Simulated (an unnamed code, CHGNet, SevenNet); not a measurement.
**Enthalpy of formation of zinc-blende ZnTe: levels of theory against measurement**

Reference value: -0.61 eV/atom (measured, 298 K, not corrected to a static lattice; as tabulated in Zhang et al. (2018), doi:10.1038/s41524-018-0065-z).

```json
[
 {"level (code)": "CHGNet-r²SCAN (CHGNet)", "value (eV/atom)": "-0.588", "difference (eV/atom)": "+0.022"},
 {"level (code)": "SevenNet-0 (SevenNet)", "value (eV/atom)": "-0.491", "difference (eV/atom)": "+0.119"},
 {"level (code)": "SevenNet-l3i5 (SevenNet)", "value (eV/atom)": "-0.486", "difference (eV/atom)": "+0.124"},
 {"level (code)": "LDA (unnamed code)", "value (eV/atom)": "-0.395", "difference (eV/atom)": "+0.215"},
 {"level (code)": "PBE (unnamed code)", "value (eV/atom)": "-0.468", "difference (eV/atom)": "+0.142"},
 {"level (code)": "PBEsol (unnamed code)", "value (eV/atom)": "-0.403", "difference (eV/atom)": "+0.207"},
 {"level (code)": "r²SCAN (unnamed code)", "value (eV/atom)": "-0.568", "difference (eV/atom)": "+0.042"},
 {"level (code)": "HSE06 (unnamed code)", "value (eV/atom)": "-0.615", "difference (eV/atom)": "-0.005"},
 {"level (code)": "PBE0 (unnamed code)", "value (eV/atom)": "-0.627", "difference (eV/atom)": "-0.017"}
]
```

Nearest, and too close to rank with a margin of 0.030 eV/atom (twice that across the reference) picked here for doubts on the reference and the settings, and for temperature and zero-point motion: HSE06 (-0.005 eV/atom), PBE0 (-0.017 eV/atom), CHGNet-r²SCAN (+0.022 eV/atom), r²SCAN (+0.042 eV/atom). Farthest off: LDA (+0.215 eV/atom), PBEsol (+0.207 eV/atom). Within 0.05 eV/atom: CHGNet-r²SCAN, r²SCAN, HSE06, PBE0. Of the first-principles levels, DFT without exact exchange (r²SCAN) would do here.

The measured value isn't corrected to a static lattice, so vibrations enter the comparison.  Density-functional levels without +SOC have no spin–orbit coupling, which shifts binding energies of heavy elements. r²SCAN: an element that serves as reference relaxed to a cell well above its measured volume. Each level is taken at its own relaxed cell. Cutoffs and k meshes differ between the levels. The unnamed code's density-functional and Hartree–Fock values are scalar-relativistic unless marked +SOC, with PAW data made under PBE.

Machine-learned potentials (CHGNet-r²SCAN, SevenNet-0, SevenNet-l3i5) are trained on DFT data, which may include these solids.

Differences are worked out from the printed values.

The unnamed code is a program for electronic structure.
